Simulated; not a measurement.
# AlH− (doublet): one geometry, many settings at distance Al1–H2 = 4.578 Å, part 2 of 2

Gaussian basis; the settings change from run to run. Earlier steps stand in the parts before.

## (7) MRCISD+Q(3,3)/def2-SVPD

File in.yaml:

```yaml
crystal:
  periodic: [false, false, false]
  atoms:
    - {symbol: Al, position_ang: [0.000000, 0.000000, 0.000000]}
    - {symbol: H, position_ang: [0.000000, 0.000000, 4.578000]}
basis:
  gaussian: {orbitals: def2-SVPD}
total_charge: -1
magnetization: {spin_polarized: false, initial_magnetization: 1}
correlation: {method: fic_mrcisd_q, electrons: valence, active_space: {window: {electrons: 3, orbitals: 3}, states: [{multiplicity: 2, weights: [1, 1, 1]}, {multiplicity: 4, weights: [1]}]}}
```

The run is started by

```bash
dft run in.yaml --threads 1 --pin off --events-out ev --progress --plain --max-ram 2393MiB
```

Standard output:

```text
Functional definition: HF
  name "HF"
  cite "Fock, Z. Phys. 61, 126 (1930) doi:10.1007/BF01340294"
  parent pbe
  exchange = exact_x
  correlation = 0
452 factors; integrals over basis functions are off by at most 2.5e-7 eV
mean field evaluation 1: about -6590.2474 eV, gradient 9.4e0 eV
mean field evaluation 2: about -6590.2473 eV, gradient 9.4e0 eV
mean field evaluation 4: about -6591.4737 eV, gradient 5.0e0 eV
mean field evaluation 8: about -6591.8405 eV, gradient 1.2e-1 eV
mean field evaluation 16: about -6591.8705 eV, gradient 2.4e-1 eV
mean field evaluation 32: about -6591.9972 eV, gradient 1.1e0 eV
mean field evaluation 64: about -6591.3696 eV, gradient 1.9e-6 eV
mean field evaluation 96: about -6591.2613 eV, gradient 1.3e-2 eV
mean field evaluation 128: about -6591.2532 eV, gradient 1.1e0 eV
mean field evaluation 160: about -6591.8401 eV, gradient 1.9e-2 eV
mean field -6592.18125345 eV, -242.2581927232 hartree, gradient 3.4e-6 eV, S^2 0.750000; 16 other end points of the search recorded, 0 dependent functions left out
reference -6592.18125345 eV, -242.2581927232 hartree; 8, 7 occupied and 24, 25 virtual orbitals, 452 factors
state -6592.64020776 eV, -242.2750589830 hartree
state -6591.72987528 eV, -242.2416048817 hartree
state -6591.71403440 eV, -242.2410227398 hartree
contracted CI cycle   1: correlation 0.00000000 eV, 0.0000000000 hartree, residual 6.29e0 eV
contracted CI cycle   2: correlation -1.58688089 eV, -0.0583167970 hartree, residual 1.25e0 eV
contracted CI cycle   3: correlation -1.65630643 eV, -0.0608681386 hartree, residual 4.77e-1 eV
contracted CI cycle   4: correlation -1.66707614 eV, -0.0612639183 hartree, residual 1.89e-1 eV
contracted CI cycle   5: correlation -1.66872720 eV, -0.0613245937 hartree, residual 8.31e-2 eV
contracted CI cycle   6: correlation -1.66894785 eV, -0.0613327023 hartree, residual 2.77e-2 eV
contracted CI cycle   7: correlation -1.66897919 eV, -0.0613338539 hartree, residual 9.74e-3 eV
contracted CI cycle   8: correlation -1.66898310 eV, -0.0613339978 hartree, residual 4.64e-3 eV
contracted CI cycle   9: correlation -1.66898409 eV, -0.0613340340 hartree, residual 1.85e-3 eV
contracted CI cycle  10: correlation -1.66898423 eV, -0.0613340393 hartree, residual 8.37e-4 eV
state -6592.64020776 eV, -242.2750589830 hartree; corrected -6594.46620421 eV, -242.3421631151 hartree
contracted CI cycle   1: correlation 0.00000000 eV, 0.0000000000 hartree, residual 6.40e0 eV
contracted CI cycle   2: correlation -1.60298642 eV, -0.0589086644 hartree, residual 1.49e0 eV
contracted CI cycle   3: correlation -1.71228404 eV, -0.0629252777 hartree, residual 4.94e-1 eV
contracted CI cycle   4: correlation -1.72432474 eV, -0.0633677655 hartree, residual 2.40e-1 eV
contracted CI cycle   5: correlation -1.72660550 eV, -0.0634515818 hartree, residual 1.05e-1 eV
contracted CI cycle   6: correlation -1.72699949 eV, -0.0634660605 hartree, residual 3.62e-2 eV
contracted CI cycle   7: correlation -1.72704789 eV, -0.0634678393 hartree, residual 1.37e-2 eV
contracted CI cycle   8: correlation -1.72705574 eV, -0.0634681279 hartree, residual 6.36e-3 eV
contracted CI cycle   9: correlation -1.72705743 eV, -0.0634681900 hartree, residual 2.77e-3 eV
contracted CI cycle  10: correlation -1.72705785 eV, -0.0634682055 hartree, residual 1.42e-3 eV
contracted CI cycle  11: correlation -1.72705796 eV, -0.0634682096 hartree, residual 8.51e-4 eV
contracted CI cycle  12: correlation -1.72705800 eV, -0.0634682108 hartree, residual 3.81e-4 eV
state -6591.72987528 eV, -242.2416048817 hartree; corrected -6593.62157085 eV, -242.3111234117 hartree
contracted CI cycle   1: correlation 0.00000000 eV, 0.0000000000 hartree, residual 6.40e0 eV
contracted CI cycle   2: correlation -1.60609462 eV, -0.0590228888 hartree, residual 1.48e0 eV
contracted CI cycle   3: correlation -1.71565185 eV, -0.0630490426 hartree, residual 4.91e-1 eV
contracted CI cycle   4: correlation -1.72799016 eV, -0.0635024670 hartree, residual 2.29e-1 eV
contracted CI cycle   5: correlation -1.73007602 eV, -0.0635791212 hartree, residual 8.81e-2 eV
contracted CI cycle   6: correlation -1.73035372 eV, -0.0635893263 hartree, residual 3.26e-2 eV
contracted CI cycle   7: correlation -1.73040114 eV, -0.0635910688 hartree, residual 1.88e-2 eV
contracted CI cycle   8: correlation -1.73042635 eV, -0.0635919956 hartree, residual 1.68e-2 eV
contracted CI cycle   9: correlation -1.73045021 eV, -0.0635928725 hartree, residual 1.81e-2 eV
contracted CI cycle  10: correlation -1.73046991 eV, -0.0635935961 hartree, residual 1.20e-2 eV
contracted CI cycle  11: correlation -1.73047708 eV, -0.0635938598 hartree, residual 5.86e-3 eV
contracted CI cycle  12: correlation -1.73047842 eV, -0.0635939091 hartree, residual 3.10e-3 eV
contracted CI cycle  13: correlation -1.73047890 eV, -0.0635939267 hartree, residual 1.50e-3 eV
contracted CI cycle  14: correlation -1.73047904 eV, -0.0635939318 hartree, residual 8.89e-4 eV
contracted CI cycle  15: correlation -1.73047908 eV, -0.0635939331 hartree, residual 4.08e-4 eV
state -6591.71403440 eV, -242.2410227398 hartree; corrected -6593.61026632 eV, -242.3107079778 hartree
state -6592.51763119 eV, -242.2705543774 hartree
contracted CI cycle   1: correlation 0.00000000 eV, 0.0000000000 hartree, residual 6.15e0 eV
contracted CI cycle   2: correlation -1.55903180 eV, -0.0572933618 hartree, residual 1.05e0 eV
contracted CI cycle   3: correlation -1.62085129 eV, -0.0595651862 hartree, residual 3.51e-1 eV
contracted CI cycle   4: correlation -1.62767445 eV, -0.0598159328 hartree, residual 1.81e-1 eV
contracted CI cycle   5: correlation -1.62878309 eV, -0.0598566744 hartree, residual 5.95e-2 eV
contracted CI cycle   6: correlation -1.62892789 eV, -0.0598619958 hartree, residual 1.71e-2 eV
contracted CI cycle   7: correlation -1.62893824 eV, -0.0598623760 hartree, residual 7.92e-3 eV
contracted CI cycle   8: correlation -1.62894068 eV, -0.0598624660 hartree, residual 3.26e-3 eV
contracted CI cycle   9: correlation -1.62894118 eV, -0.0598624844 hartree, residual 1.31e-3 eV
contracted CI cycle  10: correlation -1.62894126 eV, -0.0598624873 hartree, residual 7.19e-4 eV
contracted CI cycle  11: correlation -1.62894129 eV, -0.0598624881 hartree, residual 3.13e-4 eV
state -6592.51763119 eV, -242.2705543774 hartree; corrected -6594.29743402 eV, -242.3359609250 hartree
state -6591.90967914 eV, -242.2482125515 hartree
state -6591.73701288 eV, -242.2418671833 hartree
state -6591.73701287 eV, -242.2418671833 hartree
contracted CI cycle   1: correlation 0.00000000 eV, 0.0000000000 hartree, residual 6.98e0 eV
contracted CI cycle   2: correlation -2.04022911 eV, -0.0749770367 hartree, residual 1.42e0 eV
contracted CI cycle   3: correlation -2.13247926 eV, -0.0783671674 hartree, residual 4.25e-1 eV
contracted CI cycle   4: correlation -2.14152566 eV, -0.0786996166 hartree, residual 2.22e-1 eV
contracted CI cycle   5: correlation -2.14334268 eV, -0.0787663906 hartree, residual 7.51e-2 eV
contracted CI cycle   6: correlation -2.14356434 eV, -0.0787745364 hartree, residual 2.17e-2 eV
contracted CI cycle   7: correlation -2.14358165 eV, -0.0787751728 hartree, residual 8.01e-3 eV
contracted CI cycle   8: correlation -2.14358465 eV, -0.0787752830 hartree, residual 4.19e-3 eV
contracted CI cycle   9: correlation -2.14358553 eV, -0.0787753151 hartree, residual 1.50e-3 eV
contracted CI cycle  10: correlation -2.14358564 eV, -0.0787753193 hartree, residual 6.19e-4 eV
contracted CI cycle  11: correlation -2.14358566 eV, -0.0787753201 hartree, residual 3.24e-4 eV
state -6591.90967914 eV, -242.2482125515 hartree; corrected -6594.32041385 eV, -242.3368054180 hartree
contracted CI cycle   1: correlation 0.00000000 eV, 0.0000000000 hartree, residual 8.83e0 eV
contracted CI cycle   2: correlation -2.33258953 eV, -0.0857210840 hartree, residual 2.18e0 eV
contracted CI cycle   3: correlation -2.52997369 eV, -0.0929748183 hartree, residual 6.56e-1 eV
contracted CI cycle   4: correlation -2.55974354 eV, -0.0940688400 hartree, residual 4.38e-1 eV
contracted CI cycle   5: correlation -2.57257324 eV, -0.0945403229 hartree, residual 2.46e-1 eV
contracted CI cycle   6: correlation -2.57698324 eV, -0.0947023873 hartree, residual 1.29e-1 eV
contracted CI cycle   7: correlation -2.57775337 eV, -0.0947306892 hartree, residual 5.35e-2 eV
contracted CI cycle   8: correlation -2.57788017 eV, -0.0947353488 hartree, residual 2.18e-2 eV
contracted CI cycle   9: correlation -2.57789777 eV, -0.0947359957 hartree, residual 8.40e-3 eV
contracted CI cycle  10: correlation -2.57790030 eV, -0.0947360887 hartree, residual 2.78e-3 eV
contracted CI cycle  11: correlation -2.57790063 eV, -0.0947361006 hartree, residual 1.13e-3 eV
contracted CI cycle  12: correlation -2.57790067 eV, -0.0947361024 hartree, residual 4.57e-4 eV
contracted CI cycle   1: correlation 0.00000000 eV, 0.0000000000 hartree, residual 8.83e0 eV
contracted CI cycle   2: correlation -2.33258953 eV, -0.0857210840 hartree, residual 2.18e0 eV
contracted CI cycle   3: correlation -2.52997369 eV, -0.0929748183 hartree, residual 6.56e-1 eV
contracted CI cycle   4: correlation -2.55974354 eV, -0.0940688400 hartree, residual 4.38e-1 eV
contracted CI cycle   5: correlation -2.57257324 eV, -0.0945403229 hartree, residual 2.46e-1 eV
contracted CI cycle   6: correlation -2.57698324 eV, -0.0947023873 hartree, residual 1.29e-1 eV
contracted CI cycle   7: correlation -2.57775337 eV, -0.0947306892 hartree, residual 5.35e-2 eV
contracted CI cycle   8: correlation -2.57788017 eV, -0.0947353488 hartree, residual 2.18e-2 eV
contracted CI cycle   9: correlation -2.57789777 eV, -0.0947359957 hartree, residual 8.40e-3 eV
contracted CI cycle  10: correlation -2.57790030 eV, -0.0947360887 hartree, residual 2.78e-3 eV
contracted CI cycle  11: correlation -2.57790063 eV, -0.0947361006 hartree, residual 1.13e-3 eV
contracted CI cycle  12: correlation -2.57790067 eV, -0.0947361024 hartree, residual 4.57e-4 eV
state -6591.73701288 eV, -242.2418671833 hartree; corrected -6594.98987805 eV, -242.3614077735 hartree
state -6591.73701287 eV, -242.2418671833 hartree; corrected -6594.98987805 eV, -242.3614077735 hartree
state -6591.92620089 eV, -242.2488197145 hartree
contracted CI cycle   1: correlation 0.00000000 eV, 0.0000000000 hartree, residual 6.97e0 eV
contracted CI cycle   2: correlation -2.03262232 eV, -0.0746974926 hartree, residual 1.37e0 eV
contracted CI cycle   3: correlation -2.12194426 eV, -0.0779800132 hartree, residual 3.64e-1 eV
contracted CI cycle   4: correlation -2.13076601 eV, -0.0783042065 hartree, residual 1.42e-1 eV
contracted CI cycle   5: correlation -2.13173132 eV, -0.0783396809 hartree, residual 5.32e-2 eV
contracted CI cycle   6: correlation -2.13182081 eV, -0.0783429697 hartree, residual 1.67e-2 eV
contracted CI cycle   7: correlation -2.13183930 eV, -0.0783436494 hartree, residual 1.03e-2 eV
contracted CI cycle   8: correlation -2.13184438 eV, -0.0783438359 hartree, residual 5.24e-3 eV
contracted CI cycle   9: correlation -2.13184551 eV, -0.0783438773 hartree, residual 2.51e-3 eV
contracted CI cycle  10: correlation -2.13184584 eV, -0.0783438895 hartree, residual 1.13e-3 eV
contracted CI cycle  11: correlation -2.13184591 eV, -0.0783438922 hartree, residual 5.63e-4 eV
contracted CI cycle  12: correlation -2.13184592 eV, -0.0783438927 hartree, residual 2.89e-4 eV
state -6591.92620089 eV, -242.2488197145 hartree; corrected -6594.32319729 eV, -242.3369077075 hartree
state -6591.90967914 eV, -242.2482125515 hartree; corrected -6594.32041385 eV, -242.3368054180 hartree
state -6591.73701288 eV, -242.2418671833 hartree; corrected -6594.98987805 eV, -242.3614077735 hartree
state -6591.73701287 eV, -242.2418671833 hartree; corrected -6594.98987805 eV, -242.3614077735 hartree
state -6591.92620089 eV, -242.2488197145 hartree; corrected -6594.32319729 eV, -242.3369077075 hartree
WARN: the results are in doubt because another end's mean lies 0.323 eV lower, and its corrected mean 0.657 eV higher
Total energy: -6594.65584181 eV, -242.3491321681 hartree
In doubt: another end's mean lies 0.323 eV lower, and its corrected mean 0.657 eV higher
```

Run time: 1.9 s. Hardware: 1 thread of Arm Neoverse V2, shared host.

From the report: 3 determinants; active occupations (of the averaged states) 1.50, 0.75, 0.75. The program marks this result as in doubt; its last lines say why.

## (8) MP2 on UHF/STO-3G

File in.yaml:

```yaml
crystal:
  periodic: [false, false, false]
  atoms:
    - {symbol: Al, position_ang: [0.000000, 0.000000, 0.000000]}
    - {symbol: H, position_ang: [0.000000, 0.000000, 4.578000]}
basis:
  gaussian: {orbitals: STO-3G}
total_charge: -1
magnetization: {spin_polarized: true, initial_magnetization: 1}
correlation: {method: mp2, electrons: valence}
```

The command is unchanged.

Standard output:

```text
Functional definition: HF
  name "HF"
  cite "Fock, Z. Phys. 61, 126 (1930) doi:10.1007/BF01340294"
  parent pbe
  exchange = exact_x
  correlation = 0
98 factors; integrals over basis functions are off by at most 2.3e-5 eV
mean field evaluation 1: about -6504.0217 eV, gradient 2.3e0 eV
mean field evaluation 2: about -6504.0217 eV, gradient 2.3e0 eV
mean field evaluation 4: about -6504.0535 eV, gradient 2.5e-1 eV
mean field evaluation 8: about -6504.0552 eV, gradient 5.4e-7 eV
mean field evaluation 16: about -6503.9182 eV, gradient 1.0e-6 eV
mean field evaluation 32: about -6503.9182 eV, gradient 1.3e-5 eV
mean field -6504.05515729 eV, -239.0196184236 hartree, gradient 5.4e-7 eV, S^2 0.750332; 8 other end points of the search recorded, 0 dependent functions left out
5 core orbitals not correlated: weight in the atoms' cores, before any rotation towards them, 1.000 or more for the frozen orbitals, at most 0.000 for the correlated occupied ones
reference -6504.05515729 eV, -239.0196184236 hartree; 3, 2 occupied and 2, 3 virtual orbitals, 98 factors
second order -0.38287526 eV of doubles, -0.00000000 eV of singles
Total energy: -6504.43803255 eV, -239.0336888298 hartree
```

Run time: 0.06 s. Hardware: 1 thread of Arm Neoverse V2, shared host.

From the report: ⟨S²⟩ of the determinant 0.750 (pure doublet: 0.75).

## (9) BCCD(T) on ROHF/aug-cc-pVDZ

File in.yaml:

```yaml
crystal:
  periodic: [false, false, false]
  atoms:
    - {symbol: Al, position_ang: [0.000000, 0.000000, 0.000000]}
    - {symbol: H, position_ang: [0.000000, 0.000000, 4.578000]}
basis:
  gaussian: {orbitals: aug-cc-pVDZ}
total_charge: -1
magnetization: {spin_polarized: false, initial_magnetization: 1}
correlation: {method: bccd_t, electrons: all}
scf: {omitted_lower_state_checks: [cluster_reference]}
output: {forces: true}
```

The command is unchanged.

Standard output, shortened:

```text
Functional definition: HF
  name "HF"
  cite "Fock, Z. Phys. 61, 126 (1930) doi:10.1007/BF01340294"
  parent pbe
[...]
356 factors; integrals over basis functions are off by at most 6.7e-4 eV
[...]
mean field -6595.12463642 eV, -242.3663600525 hartree, gradient 4.4e-6 eV, S^2 0.750000; 13 other end points of the search recorded, 0 dependent functions left out
reference -6595.12463642 eV, -242.3663600525 hartree; 8, 7 occupied and 28, 29 virtual orbitals, 356 factors
second order -1.73606433 eV of doubles, -0.05192928 eV of singles
cycle   1  -2.28293610 eV  change   -4.9e-1 eV  update   8.8e-2
[...]
cycle  28  -2.57396061 eV  change    3.2e-8 eV  update   9.4e-8
perturbative correction -0.05816164 eV, -0.0021374008 hartree
[...]
Total energy: -6597.75675867 eV, -242.4630887611 hartree
Atom 0 at     0.000000     0.000000     0.000000 Å, force    -0.000000     0.000000     0.234934 eV/Å
Atom 1 at     0.000000     0.000000     4.578000 Å, force    -0.000000    -0.000000    -0.234934 eV/Å
Dipole moment:    -0.000000    -0.000000    -3.241047 e Å
Checks for a lower state left out: cluster_reference
```

Wall time 6 s (1 thread of Arm Neoverse V2, shared host).

From the report: correlation -2.6321 eV; largest double amplitude 0.10.

## (10) BCCD(T) on UHF/STO-3G

File in.yaml:

```yaml
crystal:
  periodic: [false, false, false]
  atoms:
    - {symbol: Al, position_ang: [0.000000, 0.000000, 0.000000]}
    - {symbol: H, position_ang: [0.000000, 0.000000, 4.578000]}
basis:
  gaussian: {orbitals: STO-3G}
total_charge: -1
magnetization: {spin_polarized: true, initial_magnetization: 1}
correlation: {method: bccd_t, electrons: valence}
output: {forces: true}
```

Launched as before.

Standard output, shortened:

```text
Functional definition: HF
  name "HF"
  cite "Fock, Z. Phys. 61, 126 (1930) doi:10.1007/BF01340294"
  parent pbe
[...]
98 factors; integrals over basis functions are off by at most 2.3e-5 eV
[...]
mean field -6504.05515729 eV, -239.0196184236 hartree, gradient 5.4e-7 eV, S^2 0.750332; 14 other end points of the search recorded, 0 dependent functions left out
determinant -6504.05515729 eV, -239.0196184236 hartree, with singles and doubles -6504.74384967 eV, -239.0449274017 hartree
determinant -6503.91819267 eV, -239.0145850666 hartree, with singles and doubles -6504.61630465 eV, -239.0402402085 hartree
determinant -6501.33712402 eV, -238.9197325430 hartree, with singles and doubles -6501.68269854 eV, -238.9324321724 hartree
determinant -6501.33549461 eV, -238.9196726636 hartree, with singles and doubles -6501.68076644 eV, -238.9323611690 hartree
[...]
determinant -6503.91819267 eV, -239.0145850666 hartree, with singles and doubles -6504.61450455 eV, -239.0401740563 hartree
5 core orbitals not correlated: weight in the atoms' cores, before any rotation towards them, 1.000 or more for the frozen orbitals, at most 0.000 for the correlated occupied ones
reference -6504.05515729 eV, -239.0196184236 hartree; 3, 2 occupied and 2, 3 virtual orbitals, 98 factors
second order -0.38287526 eV of doubles, -0.00000000 eV of singles
cycle   1  -0.68946220 eV  change   -5.6e-5 eV  update   6.3e-4
[...]
cycle   9  -0.68940880 eV  change   -9.6e-8 eV  update   3.5e-8
perturbative correction -0.00000023 eV, -0.0000000084 hartree
[...]
Total energy: -6504.74456633 eV, -239.0449537382 hartree
Atom 0 at     0.000000     0.000000     0.000000 Å, force     0.000000     0.000000     0.056760 eV/Å
Atom 1 at     0.000000     0.000000     4.578000 Å, force    -0.000000     0.000000    -0.056760 eV/Å
Dipole moment:    -0.000000    -0.000000    -4.177207 e Å
```

It took 0.3 s on 1 thread of Arm Neoverse V2, shared host.

From the report: ⟨S²⟩ of the determinant 0.750 (pure doublet: 0.75); correlation -0.6894 eV; largest double amplitude 0.13.

## (11) All runs side by side

Where basis and cores are those of an earlier FCI/aug-cc-pVDZ run (-6597.6699 eV), and the state is the same kind, the miss against it is given. † marks a result that the program doubts.

| level | correlated | functions | energy (eV) | from FCI (meV) | time |
| --- | --- | --- | --- | --- | --- |
| HF/aug-cc-pVDZ |  | 36 | -6595.4236 |  | 1.3 s |
| MRCISD+Q(relaxed)(5,5)/def2-SVP (excited root 2 of an average, beside a point charge) | all | 23 | -6596.1875 |  | 1.5 s |
| BCCD(T) on ROHF/def2-SVPD | valence | 32 | -6594.6036 |  | 2.8 s |
| CASCI(5,4)/aug-cc-pVDZ |  | 36 | -6595.1295 | 2540.4 | 0.45 s |
| CCSD/6-31G* (on PBE orbitals) † | all | 21 | -6596.0270 |  | 3.3 s |
| MRCISD+Q(3,3)/def2-SVPD (mean of several states) † | valence | 32 | -6594.6558 |  | 1.9 s |
| MP2 on UHF/STO-3G | valence | 10 | -6504.4380 |  | 0.06 s |
| BCCD(T) on ROHF/aug-cc-pVDZ | all | 36 | -6597.7568 |  | 6 s |
| BCCD(T) on UHF/STO-3G | valence | 10 | -6504.7446 |  | 0.3 s |

## (12) Summary of results

This closing draws on all 2 parts.

| quantity | value |
| --- | --- |
| runs | 9 |
| quickest | MP2 on UHF/STO-3G, 0.06 s |
| slowest | BCCD(T) on ROHF/aug-cc-pVDZ, 6 s |

**Reading.** Total energies in different bases, with other cores or another treatment of relativity can't be set against each other. BCCD(T) on ROHF/aug-cc-pVDZ took 100 times as long as MP2 on UHF/STO-3G; the jobs differ in more than the method. Hartree-Fock, CASSCF and CASCI lack dynamic correlation by design.
